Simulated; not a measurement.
With DFT-r²SCAN+D4 with PAW potentials, V in the bcc (W type) structure (Im-3m) relaxes to a = 2.978 Å.

Electronic character: metallic (no gap). The magnetic state found is non-magnetic (starting moments vanished).

An equation-of-state fit gives a bulk modulus of 194 GPa. The relaxed-ion elastic constants in GPa are C11 = 282, C12 = 153, C44 = 15.1. The elastic constants imply a Debye temperature near 301 K.

Measured, for comparison: a (Å) 3.021 [static lattice; 0 K; as given in Daniel Mejia-Rodriguez, S. B. Trickey, Physical review. B. (2018), arXiv:1807.09216] against 2.978; B₀ (GPa) 161 [static lattice; 0 K; as given in H. Levämäki, M. P. J. Punkkinen, K. Kokko et al., Physical Review B (2014), arXiv:1402.3671] against 194; C11 (GPa) 232 [0 K or low temperature; 0 K; as given in Rui Wang, Xiaoxiao Ma, Linfeng Zhang et al., Physical Review Materials (2022), arXiv:2209.12322] against 282. The calculation is for a static lattice.

The cell was relaxed with r²SCAN+D4 under the symmetry of its start. The workflow began spin-polarised and lost its moments. The pairwise dispersion correction was not fitted to metals. As this level gives no gap, shear constants depend on the k-mesh and smearing (Fermi–Dirac, 0.1 eV here). On the denser mesh and wider smearing of the elastic run this cell carries a stress of 0.4 GPa.

Potentials: the earlier of the program's two PAW sets. The files were generated under PBE; for other functionals the program regenerates the frozen cores, and for LDA and PBEsol the local potential too.
